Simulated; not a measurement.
A surface is cut from this relaxed crystal of Al$_{2}$Ru:

```xyz
3
Lattice="-1.5749 1.5749 4.2372 1.5749 -1.5749 4.2372 1.5749 1.5749 -4.2372" Properties=species:S:1:pos:R:3 pbc="T T T"
Al    0.0000    0.0000    5.5877
Al    0.0000    0.0000    2.8868
Ru    0.0000    0.0000    0.0000
```

Miller indices refer to the conventional cell of I4/mmm (No. 139), a = 3.150 Å, b = 3.150 Å, c = 8.474 Å, α = 90.00°, β = 90.00°, γ = 90.00°.

Consider the (211) slab of 23 planes, 10.2 Å thick with 15 Å of vacuum as cut; outer planes Al (top) and Al (bottom), all atoms relaxed.

Computed with DFT PBE, scalar-relativistic, plane waves, PAW. Plane waves to 420 eV, a k mesh through Γ of 8×6×1 on the computed 23-atom cell and Gaussian smearing (0.10 eV); no spin polarisation. A dipole correction removes the field between periodic images along c.

The slab isn't stoichiometric (Al16Ru7), so its surface energy depends on the chemical potentials; it is given with the excess atoms taken from the element's standard state, a limit at which the compound may itself be unstable, so the figure can be too low. The slab's middle planes relax by over 3 % too, so it holds no bulk-like region.

(1) Give the surface energy with the excess atoms taken from the elements.

(2) Predict the work function.

(3) The top two planes lie 0.443 Å apart in the bulk. How does relaxation change this?

## Answers

(1) 1.66 J/m².

(2) 4.12 eV.

(3) The spacing becomes 0.317 Å (-28.3 %).

Run times: 6 of the runs behind this took 1.9 s to 21 min of wall time each (median 39 s), on 1 to 4 threads of Arm Neoverse V2 or Intel Xeon at 2.7 GHz (where recorded). Of these: PBE cell relaxation (3 atoms), 65 s on one thread; PBE single point (2 runs, 3 to 23 atoms), 13 s to 3.2 min each on 2 threads; PBE relaxation (23 atoms), 21 min on 2 threads. This isn't a like-for-like benchmark. Some hosts were shared, so the times are rough. The program was a development build.
